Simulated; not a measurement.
## bcc Fe, work function of the (100) face

Reference value: 4.75 eV (measured, temperature not stated; as tabulated in Tran et al. (2019), arXiv:1902.07811).

**Question.** Which of these levels comes closest to the reference?
A) r²SCAN
B) LDA
C) PBE

**Answer.** B, LDA

```json
[
 {"level (code)": "LDA", "value (eV)": "4.41", "difference (eV)": "-0.34"},
 {"level (code)": "PBE", "value (eV)": "3.91", "difference (eV)": "-0.84"},
 {"level (code)": "r²SCAN", "value (eV)": "3.74", "difference (eV)": "-1.01"}
]
```

Closest of the ranked levels: LDA (-0.34 eV). Farthest off among them: r²SCAN (-1.01 eV). Every level misses the reference by more than 0.2 eV. Behind a very large miss there can be another phase or state, or a fault of the measured value (r²SCAN).

Computed faces are unreconstructed. Each level is taken at its own relaxed cell. The program's density-functional and Hartree–Fock values are scalar-relativistic unless marked +SOC, with PAW data made under PBE.

Differences are worked out from the printed values.
